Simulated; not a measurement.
Al (fcc (Cu type)): measured values beside static-lattice DFT from the program (plane waves, PAW), each functional on its own relaxed cell.

Basis and source of the measured values:
- a, V: static lattice; 0 K; static lattice: zero-point anharmonic expansion removed; as given in Daniel Mejia-Rodriguez, S. B. Trickey, Physical review. B. (2018), arXiv:1807.09216
- B₀: static lattice; 0 K; corrected for temperature and zero-point phonon effects; as given in H. Levämäki, M. P. J. Punkkinen, K. Kokko et al., Physical Review B (2014), arXiv:1402.3671
- C11, C12, C44: 0 K or low temperature; 0 K; low-temperature values given for 0 K; zero-point effects included; as given in Changle Li, Song Lu, Levente Vitos, Scripta Materialia (2021), arXiv:2102.01972

| quantity | measured | PBE |
|---|---|---|
| a (Å) | 4.018 | 4.040 |
| V (Å³/atom) | 16.22 | 16.49 |
| B₀ (GPa) | 80.8 | 77.8 |
| C11 (GPa) | 114 | 114 |
| C12 (GPa) | 61.9 | 59.9 |
| C44 (GPa) | 31.6 | 37.2 |

Errors where the measurement is reduced to the static lattice: a: PBE 0.5 %; V: PBE 1.7 %; B₀: PBE -3.7 %.

Where the basis is not the static lattice, differences also hold thermal and zero-point effects, which the calculations leave out.

The cell was relaxed under the symmetry of its start.

Potentials: the later of the program's two PAW sets.

The program is a plane-wave DFT code.
